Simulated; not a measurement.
# AlPNH (triplet): PBE, revPBE, r2SCAN, PBE0, B3LYP over vertical spin and charge gaps and displaced geometries, cc-pVDZ, part 2 of 3

Gaussian basis; cc-pVDZ, all electrons in the functionals.

### Step 17. r2SCAN, charge 1, quartet

in.yaml reads:

```yaml
crystal:
  periodic: [false, false, false]
  atoms:
    - {symbol: Al, position_ang: [0.000000, 0.194411, 1.631818]}
    - {symbol: P, position_ang: [0.000000, 0.196128, -1.425444]}
    - {symbol: N, position_ang: [0.000000, -0.686115, 0.014898]}
    - {symbol: H, position_ang: [0.000000, -1.696652, -0.085591]}
basis:
  gaussian: {orbitals: cc-pVDZ}
total_charge: 1
magnetization: {spin_polarized: true, initial_magnetization: 3}
hamiltonian: {xc: {name: r2SCAN}}
output: {forces: true}
```

Launch:

```sh
dft run in.yaml --threads 1 --pin off --events-out ev --progress --plain --max-ram 2393MiB
```

Standard output:

```text
Functional definition: r2SCAN
  name "r2SCAN"
  cite "Furness, Kaplan, Ning, Perdew & Sun, J. Phys. Chem. Lett. 11, 8208 (2020) doi:10.1021/acs.jpclett.0c02405"
  cite "Furness, Kaplan, Ning, Perdew & Sun, J. Phys. Chem. Lett. 11, 9248 (2020) doi:10.1021/acs.jpclett.0c03077"
  parent r2scan
  parameter k0 = 0.174
  parameter k1 = 0.065
  parameter a1 = 4.9479
  exchange = r2scan_x(k0 = k0, k1 = k1, a1 = a1)
  correlation = r2scan_c
554 factors; integrals over basis functions are off by at most 1.4e-3 eV
mean field evaluation 1: about -17358.9674 eV, gradient 6.7e1 eV
mean field evaluation 2: about -17211.9652 eV, gradient 1.3e2 eV
mean field evaluation 4: about -17358.1734 eV, gradient 4.4e1 eV
mean field evaluation 8: about -17379.9474 eV, gradient 2.2e-1 eV
mean field evaluation 16: about -17379.9483 eV, gradient 6.4e-4 eV
mean field evaluation 32: about -17378.4174 eV, gradient 5.8e-2 eV
mean field -17379.94825457 eV, -638.7013178034 hartree, gradient 6.6e-5 eV, S^2 3.767278; 4 other end points of the search recorded, 0 dependent functions left out
the calculation of the forces begins
reference -17379.94826842 eV, -638.7013183125 hartree; 19, 16 occupied and 36, 39 virtual orbitals, 554 factors
Total energy: -17379.94826842 eV, -638.7013183125 hartree
Atom 0 at     0.000000     0.194411     1.631818 Å, force    -0.000000    -0.428027    -0.847767 eV/Å
Atom 1 at     0.000000     0.196128    -1.425444 Å, force    -0.000000     0.781054    -0.998562 eV/Å
Atom 2 at     0.000000    -0.686115     0.014898 Å, force     0.000000     0.329614     1.726575 eV/Å
Atom 3 at     0.000000    -1.696652    -0.085591 Å, force    -0.000000    -0.682641     0.119754 eV/Å
Dipole moment:    -0.000000    -0.029481     1.156439 e Å
```

It took 11 s on 1 thread of Arm Neoverse V1, shared host.

From the report: ⟨S²⟩ of the determinant 3.767 (pure quartet: 3.75).

From charge 0, triplet: +193.3 kcal/mol.

### Step 18. r2SCAN, displaced geometry v1

in.yaml reads:

```yaml
crystal:
  periodic: [false, false, false]
  atoms:
    - {symbol: Al, position_ang: [-0.007925, 0.193248, 1.647204]}
    - {symbol: P, position_ang: [-0.008758, 0.178823, -1.421211]}
    - {symbol: N, position_ang: [0.039206, -0.644110, -0.023483]}
    - {symbol: H, position_ang: [-0.063571, -1.717461, -0.094169]}
basis:
  gaussian: {orbitals: cc-pVDZ}
magnetization: {spin_polarized: true, initial_magnetization: 2}
hamiltonian: {xc: {name: r2SCAN}}
output: {forces: true}
```

The command is unchanged.

Standard output:

```text
Functional definition: r2SCAN
  name "r2SCAN"
  cite "Furness, Kaplan, Ning, Perdew & Sun, J. Phys. Chem. Lett. 11, 8208 (2020) doi:10.1021/acs.jpclett.0c02405"
  cite "Furness, Kaplan, Ning, Perdew & Sun, J. Phys. Chem. Lett. 11, 9248 (2020) doi:10.1021/acs.jpclett.0c03077"
  parent r2scan
  parameter k0 = 0.174
  parameter k1 = 0.065
  parameter a1 = 4.9479
  exchange = r2scan_x(k0 = k0, k1 = k1, a1 = a1)
  correlation = r2scan_c
556 factors; integrals over basis functions are off by at most 9.4e-4 eV
mean field evaluation 1: about -17381.2894 eV, gradient 4.1e1 eV
mean field evaluation 2: about -17339.5476 eV, gradient 8.7e1 eV
mean field evaluation 4: about -17388.0685 eV, gradient 3.2e0 eV
mean field evaluation 8: about -17388.1604 eV, gradient 7.9e-2 eV
mean field evaluation 16: about -17388.1605 eV, gradient 5.7e-4 eV
mean field evaluation 32: about -17387.9883 eV, gradient 1.5e0 eV
mean field -17388.16049191 eV, -639.0031119591 hartree, gradient 2.8e-5 eV, S^2 2.011255; 3 other end points of the search recorded, 0 dependent functions left out
the calculation of the forces begins
reference -17388.16050348 eV, -639.0031123844 hartree; 19, 17 occupied and 36, 38 virtual orbitals, 556 factors
Total energy: -17388.16050348 eV, -639.0031123844 hartree
Atom 0 at    -0.007925     0.193248     1.647204 Å, force     0.031834     0.099815     0.287961 eV/Å
Atom 1 at    -0.008758     0.178823    -1.421211 Å, force    -0.046939     1.578992    -2.731917 eV/Å
Atom 2 at     0.039206    -0.644110    -0.023483 Å, force    -0.218405    -3.451287     2.296313 eV/Å
Atom 3 at    -0.063571    -1.717461    -0.094169 Å, force     0.233510     1.772480     0.147643 eV/Å
Dipole moment:    -0.028520    -0.347645     0.181683 e Å
```

Run time: 7 s. Hardware: 1 thread of Arm Neoverse V1, shared host.

From the report: ⟨S²⟩ of the determinant 2.011 (pure triplet: 2.00).

From charge 0, triplet: +4.0 kcal/mol.

### Step 19. r2SCAN, displaced geometry v2

in.yaml reads:

```yaml
crystal:
  periodic: [false, false, false]
  atoms:
    - {symbol: Al, position_ang: [0.086996, 0.196569, 1.625943]}
    - {symbol: P, position_ang: [-0.077878, 0.206659, -1.419725]}
    - {symbol: N, position_ang: [-0.001258, -0.708007, 0.012436]}
    - {symbol: H, position_ang: [0.081851, -1.773814, -0.069839]}
basis:
  gaussian: {orbitals: cc-pVDZ}
magnetization: {spin_polarized: true, initial_magnetization: 2}
hamiltonian: {xc: {name: r2SCAN}}
output: {forces: true}
```

Launched as before.

Standard output:

```text
Functional definition: r2SCAN
  name "r2SCAN"
  cite "Furness, Kaplan, Ning, Perdew & Sun, J. Phys. Chem. Lett. 11, 8208 (2020) doi:10.1021/acs.jpclett.0c02405"
  cite "Furness, Kaplan, Ning, Perdew & Sun, J. Phys. Chem. Lett. 11, 9248 (2020) doi:10.1021/acs.jpclett.0c03077"
  parent r2scan
  parameter k0 = 0.174
  parameter k1 = 0.065
  parameter a1 = 4.9479
  exchange = r2scan_x(k0 = k0, k1 = k1, a1 = a1)
  correlation = r2scan_c
556 factors; integrals over basis functions are off by at most 9.3e-4 eV
mean field evaluation 1: about -17381.2710 eV, gradient 4.1e1 eV
mean field evaluation 2: about -17334.1796 eV, gradient 9.0e1 eV
mean field evaluation 4: about -17388.1027 eV, gradient 4.8e0 eV
mean field evaluation 8: about -17388.3025 eV, gradient 7.5e-2 eV
mean field evaluation 16: about -17388.3026 eV, gradient 5.6e-4 eV
mean field -17388.30260507 eV, -639.0083345214 hartree, gradient 2.4e-5 eV, S^2 2.010175; 2 other end points of the search recorded, 0 dependent functions left out
the calculation of the forces begins
reference -17388.30261654 eV, -639.0083349430 hartree; 19, 17 occupied and 36, 38 virtual orbitals, 556 factors
Total energy: -17388.30261654 eV, -639.0083349430 hartree
Atom 0 at     0.086996     0.196569     1.625943 Å, force     0.002851     0.155710     0.377825 eV/Å
Atom 1 at    -0.077878     0.206659    -1.419725 Å, force    -0.039457     0.182084    -0.555349 eV/Å
Atom 2 at    -0.001258    -0.708007     0.012436 Å, force     0.195224    -1.971237     0.198412 eV/Å
Atom 3 at     0.081851    -1.773814    -0.069839 Å, force    -0.158618     1.633442    -0.020888 eV/Å
Dipole moment:     0.032935    -0.339884     0.117762 e Å
```

It took 6.5 s on 1 thread of Arm Neoverse V1, shared host.

From the report: ⟨S²⟩ of the determinant 2.010 (pure triplet: 2.00).

From charge 0, triplet: +0.7 kcal/mol.

### Step 20. PBE0, charge 0, triplet

in.yaml reads:

```yaml
crystal:
  periodic: [false, false, false]
  atoms:
    - {symbol: Al, position_ang: [0.000000, 0.194411, 1.631818]}
    - {symbol: P, position_ang: [0.000000, 0.196128, -1.425444]}
    - {symbol: N, position_ang: [0.000000, -0.686115, 0.014898]}
    - {symbol: H, position_ang: [0.000000, -1.696652, -0.085591]}
basis:
  gaussian: {orbitals: cc-pVDZ}
magnetization: {spin_polarized: true, initial_magnetization: 2}
hamiltonian: {xc: {name: PBE0}}
output: {forces: true, orbitals: {seedname: orbitals}}
```

The command is unchanged.

Standard output:

```text
Functional definition: PBE0
  name "PBE0"
  cite "Adamo & Barone, J. Chem. Phys. 110, 6158 (1999) doi:10.1063/1.478522"
  cite "Perdew, Burke & Ernzerhof, Phys. Rev. Lett. 77, 3865 (1996) doi:10.1103/PhysRevLett.77.3865"
  parent pbe
  parameter a = 0.25
  parameter kappa = 0.804
  parameter beta = 0.06672455060314922
  exchange = (1 - a)*pbe_x(kappa = kappa, mu = beta*pi^2/3) + a*exact_x
  correlation = pbe_c(beta = beta)
554 factors; integrals over basis functions are off by at most 1.4e-3 eV
mean field evaluation 1: about -17376.4863 eV, gradient 3.7e1 eV
mean field evaluation 2: about -17353.2420 eV, gradient 7.2e1 eV
mean field evaluation 4: about -17382.2441 eV, gradient 1.5e0 eV
mean field evaluation 8: about -17382.3448 eV, gradient 1.2e-1 eV
mean field evaluation 16: about -17382.3450 eV, gradient 1.2e-3 eV
mean field -17382.34497645 eV, -638.7893957078 hartree, gradient 4.6e-5 eV, S^2 2.007715; 2 other end points of the search recorded, 0 dependent functions left out
the calculation of the forces begins
reference -17382.34500086 eV, -638.7893966050 hartree; 19, 17 occupied and 36, 38 virtual orbitals, 554 factors
Total energy: -17382.34500086 eV, -638.7893966050 hartree
Atom 0 at     0.000000     0.194411     1.631818 Å, force    -0.000000     0.244783     0.515945 eV/Å
Atom 1 at     0.000000     0.196128    -1.425444 Å, force    -0.000000     0.421564    -0.774689 eV/Å
Atom 2 at     0.000000    -0.686115     0.014898 Å, force     0.000000    -0.296363     0.313112 eV/Å
Atom 3 at     0.000000    -1.696652    -0.085591 Å, force    -0.000000    -0.369983    -0.054368 eV/Å
Dipole moment:    -0.000000    -0.325099     0.141348 e Å
```

It took 3.6 s on 1 thread of Arm Neoverse V1, shared host.

From the report: ⟨S²⟩ of the determinant 2.008 (pure triplet: 2.00).

### Step 21. PBE0, charge 0, singlet

Changes to in.yaml since step 20:

```diff
@@ -9,3 +9,3 @@
   gaussian: {orbitals: cc-pVDZ}
-magnetization: {spin_polarized: true, initial_magnetization: 2}
+magnetization: {spin_polarized: true, initial_magnetization: 0}
 hamiltonian: {xc: {name: PBE0}}
```

The command is unchanged.

Standard output:

```text
Functional definition: PBE0
  name "PBE0"
  cite "Adamo & Barone, J. Chem. Phys. 110, 6158 (1999) doi:10.1063/1.478522"
  cite "Perdew, Burke & Ernzerhof, Phys. Rev. Lett. 77, 3865 (1996) doi:10.1103/PhysRevLett.77.3865"
  parent pbe
  parameter a = 0.25
  parameter kappa = 0.804
  parameter beta = 0.06672455060314922
  exchange = (1 - a)*pbe_x(kappa = kappa, mu = beta*pi^2/3) + a*exact_x
  correlation = pbe_c(beta = beta)
554 factors; integrals over basis functions are off by at most 1.4e-3 eV
mean field evaluation 1: about -17376.4396 eV, gradient 3.6e1 eV
mean field evaluation 2: about -17354.6427 eV, gradient 7.1e1 eV
mean field evaluation 4: about -17381.8224 eV, gradient 4.3e0 eV
mean field evaluation 8: about -17382.0510 eV, gradient 1.0e-1 eV
mean field evaluation 16: about -17382.0511 eV, gradient 7.1e-5 eV
mean field evaluation 32: about -17382.2797 eV, gradient 1.1e-5 eV
mean field -17382.27966986 eV, -638.7869957348 hartree, gradient 1.1e-5 eV, S^2 0.747287; 5 other end points of the search recorded, 0 dependent functions left out
the calculation of the forces begins
reference -17382.27969352 eV, -638.7869966045 hartree; 18, 18 occupied and 37, 37 virtual orbitals, 554 factors
Total energy: -17382.27969352 eV, -638.7869966045 hartree
Atom 0 at     0.000000     0.194411     1.631818 Å, force    -0.000002     0.666605     0.488427 eV/Å
Atom 1 at     0.000000     0.196128    -1.425444 Å, force     0.000001     0.311659     0.154155 eV/Å
Atom 2 at     0.000000    -0.686115     0.014898 Å, force    -0.000006    -0.554600    -0.538232 eV/Å
Atom 3 at     0.000000    -1.696652    -0.085591 Å, force     0.000006    -0.423663    -0.104350 eV/Å
Dipole moment:    -0.000000    -0.352869     0.151834 e Å
```

It took 7 s on 1 thread of Arm Neoverse V1, shared host.

From the report: ⟨S²⟩ of the determinant 0.747 (pure singlet: 0.00). The determinant is far from a pure spin state, so its energy mixes those of several spin states (harmless only where they are near-degenerate, as at dissociation).

From charge 0, triplet: +1.5 kcal/mol.

### Step 22. PBE0, charge 0, quintet

Changes to in.yaml since step 21:

```diff
@@ -9,4 +9,4 @@
   gaussian: {orbitals: cc-pVDZ}
-magnetization: {spin_polarized: true, initial_magnetization: 0}
+magnetization: {spin_polarized: true, initial_magnetization: 4}
 hamiltonian: {xc: {name: PBE0}}
-output: {forces: true, orbitals: {seedname: orbitals}}
+output: {orbitals: {seedname: orbitals}}
```

The command is unchanged.

Standard output, shortened:

```text
Functional definition: PBE0
  name "PBE0"
  cite "Adamo & Barone, J. Chem. Phys. 110, 6158 (1999) doi:10.1063/1.478522"
  cite "Perdew, Burke & Ernzerhof, Phys. Rev. Lett. 77, 3865 (1996) doi:10.1103/PhysRevLett.77.3865"
  parent pbe
[...]
554 factors; integrals over basis functions are off by at most 1.4e-3 eV
[...]
mean field -17379.83219579 eV, -638.6970527219 hartree, gradient 6.6e-6 eV, S^2 6.008136; 1 other end points of the search recorded, 0 dependent functions left out
reference -17379.83222269 eV, -638.6970537104 hartree; 20, 16 occupied and 35, 39 virtual orbitals, 554 factors
Total energy: -17379.83222269 eV, -638.6970537104 hartree
```

Wall time 3.3 s (1 thread of Arm Neoverse V1, shared host).

From the report: ⟨S²⟩ of the determinant 6.008 (pure quintet: 6.00).

From charge 0, triplet: +57.9 kcal/mol.

### Step 23. PBE0, charge 1, doublet

Changes to in.yaml since step 22:

```diff
@@ -9,3 +9,4 @@
   gaussian: {orbitals: cc-pVDZ}
-magnetization: {spin_polarized: true, initial_magnetization: 4}
+total_charge: 1
+magnetization: {spin_polarized: true, initial_magnetization: 1}
 hamiltonian: {xc: {name: PBE0}}
```

Same command.

Standard output, shortened:

```text
Functional definition: PBE0
  name "PBE0"
  cite "Adamo & Barone, J. Chem. Phys. 110, 6158 (1999) doi:10.1063/1.478522"
  cite "Perdew, Burke & Ernzerhof, Phys. Rev. Lett. 77, 3865 (1996) doi:10.1103/PhysRevLett.77.3865"
  parent pbe
[...]
554 factors; integrals over basis functions are off by at most 1.4e-3 eV
[...]
mean field -17374.90532272 eV, -638.5159934762 hartree, gradient 2.8e-5 eV, S^2 0.765067; 8 other end points of the search recorded, 0 dependent functions left out
reference -17374.90534565 eV, -638.5159943188 hartree; 18, 17 occupied and 37, 38 virtual orbitals, 554 factors
Total energy: -17374.90534565 eV, -638.5159943188 hartree
```

Wall time 7 s (1 thread of Arm Neoverse V1, shared host).

From the report: ⟨S²⟩ of the determinant 0.765 (pure doublet: 0.75).

From charge 0, triplet: +171.6 kcal/mol.

### Step 24. PBE0, charge 1, quartet

Changes to in.yaml since step 23:

```diff
@@ -10,4 +10,4 @@
 total_charge: 1
-magnetization: {spin_polarized: true, initial_magnetization: 1}
+magnetization: {spin_polarized: true, initial_magnetization: 3}
 hamiltonian: {xc: {name: PBE0}}
-output: {orbitals: {seedname: orbitals}}
+output: {forces: true, orbitals: {seedname: orbitals}}
```

The command is unchanged.

Standard output:

```text
Functional definition: PBE0
  name "PBE0"
  cite "Adamo & Barone, J. Chem. Phys. 110, 6158 (1999) doi:10.1063/1.478522"
  cite "Perdew, Burke & Ernzerhof, Phys. Rev. Lett. 77, 3865 (1996) doi:10.1103/PhysRevLett.77.3865"
  parent pbe
  parameter a = 0.25
  parameter kappa = 0.804
  parameter beta = 0.06672455060314922
  exchange = (1 - a)*pbe_x(kappa = kappa, mu = beta*pi^2/3) + a*exact_x
  correlation = pbe_c(beta = beta)
554 factors; integrals over basis functions are off by at most 1.4e-3 eV
mean field evaluation 1: about -17355.7067 eV, gradient 6.3e1 eV
mean field evaluation 2: about -17259.2040 eV, gradient 1.1e2 eV
mean field evaluation 4: about -17372.2695 eV, gradient 1.2e1 eV
mean field evaluation 8: about -17373.7837 eV, gradient 6.9e-1 eV
mean field evaluation 16: about -17373.7890 eV, gradient 3.7e-3 eV
mean field -17373.78895266 eV, -638.4749676332 hartree, gradient 4.3e-5 eV, S^2 3.761795; 1 other end points of the search recorded, 0 dependent functions left out
the calculation of the forces begins
reference -17373.78898050 eV, -638.4749686561 hartree; 19, 16 occupied and 36, 39 virtual orbitals, 554 factors
Total energy: -17373.78898050 eV, -638.4749686561 hartree
Atom 0 at     0.000000     0.194411     1.631818 Å, force    -0.000000    -0.516169    -1.052947 eV/Å
Atom 1 at     0.000000     0.196128    -1.425444 Å, force    -0.000000     0.932590    -1.140942 eV/Å
Atom 2 at     0.000000    -0.686115     0.014898 Å, force     0.000000     0.169453     2.010579 eV/Å
Atom 3 at     0.000000    -1.696652    -0.085591 Å, force     0.000000    -0.585875     0.183311 eV/Å
Dipole moment:    -0.000000    -0.021277     1.226048 e Å
```

It took 3.2 s on 1 thread of Arm Neoverse V1, shared host.

From the report: ⟨S²⟩ of the determinant 3.762 (pure quartet: 3.75).

From charge 0, triplet: +197.3 kcal/mol.

Orbitals, density, ELF and potential are computed afterwards from the orbital file.

Frontier orbitals at PBE0/cc-pVDZ (alpha spin), with the share of their density that lies nearest to each atom:

```csv
orbital,energy (eV),lies on
HOMO,-10.46,P2 69 %; Al1 15 %; N3 14 %
LUMO,-7.94,Al1 85 %; P2 9 %
```

ELF in a plane through or near 4 of the atoms.

Ten even steps from '0' (0.00) to '9' (0.99):
```
0000000000000000000000000000
0000000000000000000000000000
0000000000000000000000000000
0000000000000000000000000000
0000000000057752000000000000
0000000000289985100000000000
0000000000299996200000000000
0000111100189996422112331000
0000244321168777643224664100
0001577764474417820003798400
0002689842278668737751599720
0002688428626556247661599830
0002688346724323125521799730
0001467731266311111248999510
0000136789987410146899996100
0000024678887410036899872000
0000001346665310012454310000
0000000012221100000000000000
0000000000000000000000000000
0000000000000000000000000000
```
The map spans 8.5 Å across and 7.6 Å up, centred on the molecule. Atoms in the plane (x, y in Å): Al1 (1.7, -0.5), P2 (-1.4, -0.8), N3 (0.0, 0.2), H4 (-0.2, 1.2).

On the surface of density 0.002 e/bohr³ the electrostatic potential runs from 3.71 V near P2 to 8.34 V near Al1.

The spin density lies nearest to P2 55 %; Al1 35 %; N3 8 %.

### Step 25. PBE0, displaced geometry v1

in.yaml reads:

```yaml
crystal:
  periodic: [false, false, false]
  atoms:
    - {symbol: Al, position_ang: [-0.007925, 0.193248, 1.647204]}
    - {symbol: P, position_ang: [-0.008758, 0.178823, -1.421211]}
    - {symbol: N, position_ang: [0.039206, -0.644110, -0.023483]}
    - {symbol: H, position_ang: [-0.063571, -1.717461, -0.094169]}
basis:
  gaussian: {orbitals: cc-pVDZ}
magnetization: {spin_polarized: true, initial_magnetization: 2}
hamiltonian: {xc: {name: PBE0}}
output: {forces: true, orbitals: {seedname: orbitals}}
```

Launched as before.

Standard output:

```text
Functional definition: PBE0
  name "PBE0"
  cite "Adamo & Barone, J. Chem. Phys. 110, 6158 (1999) doi:10.1063/1.478522"
  cite "Perdew, Burke & Ernzerhof, Phys. Rev. Lett. 77, 3865 (1996) doi:10.1103/PhysRevLett.77.3865"
  parent pbe
  parameter a = 0.25
  parameter kappa = 0.804
  parameter beta = 0.06672455060314922
  exchange = (1 - a)*pbe_x(kappa = kappa, mu = beta*pi^2/3) + a*exact_x
  correlation = pbe_c(beta = beta)
556 factors; integrals over basis functions are off by at most 9.4e-4 eV
mean field evaluation 1: about -17376.6380 eV, gradient 3.6e1 eV
mean field evaluation 2: about -17355.7228 eV, gradient 6.9e1 eV
mean field evaluation 4: about -17382.0743 eV, gradient 1.4e0 eV
mean field evaluation 8: about -17382.1701 eV, gradient 4.7e-2 eV
mean field evaluation 16: about -17382.1702 eV, gradient 9.4e-4 eV
mean field -17382.17017414 eV, -638.7829718417 hartree, gradient 3.3e-5 eV, S^2 2.008146; 2 other end points of the search recorded, 0 dependent functions left out
the calculation of the forces begins
reference -17382.17019896 eV, -638.7829727535 hartree; 19, 17 occupied and 36, 38 virtual orbitals, 556 factors
Total energy: -17382.17019896 eV, -638.7829727535 hartree
Atom 0 at    -0.007925     0.193248     1.647204 Å, force     0.030322     0.086134     0.230984 eV/Å
Atom 1 at    -0.008758     0.178823    -1.421211 Å, force    -0.048439     1.552918    -2.663322 eV/Å
Atom 2 at     0.039206    -0.644110    -0.023483 Å, force    -0.225157    -3.556280     2.279683 eV/Å
Atom 3 at    -0.063571    -1.717461    -0.094169 Å, force     0.243274     1.917228     0.152655 eV/Å
Dipole moment:    -0.029895    -0.336219     0.219981 e Å
```

Run time: 3.4 s. Hardware: 1 thread of Arm Neoverse V1, shared host.

From the report: ⟨S²⟩ of the determinant 2.008 (pure triplet: 2.00).

From charge 0, triplet: +4.0 kcal/mol.

Orbitals, density, ELF and potential are computed afterwards from the orbital file.

Frontier orbitals at PBE0/cc-pVDZ (alpha spin), with the share of their density that lies nearest to each atom:

```csv
orbital,energy (eV),lies on
HOMO-1,-5.98,P2 69 %; Al1 14 %; N3 11 %
HOMO,-4.86,P2 69 %; N3 21 %; Al1 8 %
LUMO,-1.61,Al1 84 %; P2 6 %; H4 6 %
```

ELF in a plane through or near 4 of the atoms.

Ten even steps from ' ' (0.00) to '@' (1.00):
```
                                        ......          
                                        ......          
                ..::::::..          ..------::..        
            ..--==******++--      ::++%%@@@@%%**==..    
        ..::==++##%%%%%%##++    ..==%%@@@@@@@@@@%%++..  
      ..::==**##%%%%%%%%##++    ..++%%@@@@@@@@@@@@%%++..
      ::--**##%%++--==****==    ..--==++%%@@@@@@@@@@##--
      --++##%%**::##++..----::::..  ..--..==@@@@@@@@%%++
      ==**%%%%**::##==--********::..##****..**@@@@@@@@**
      ==**%%%%%%**--==##%%==**%%**..++##==::##@@@@@@@@++
      --++######**++++##**::--%%##::..::..==@@@@@@@@%%==
      ..--==++==--..::**########++--..--**@@@@@@@@@@**::
          ......    --%%@@@@%%++::....::**%%@@@@@@++::  
                  ..++@@@@@@@@++..    ..--++****==..    
                  ..++%%@@@@%%++        ..::::::        
                    ::**%%%%++::                        
                        ....                            
                                                        
                                                        
                                                        
```
The map spans 8.6 Å across and 7.6 Å up, centred on the molecule. Atoms in the plane (x, y in Å): Al1 (1.7, 0.5), P2 (-1.4, 0.9), N3 (-0.1, -0.1), H4 (-0.3, -1.2).

On the surface of density 0.002 e/bohr³ the electrostatic potential runs from -0.58 V near P2 to 1.92 V near H4.

The spin density lies nearest to P2 80 %; N3 10 %; Al1 7 %.

[end of part 2 of 3]
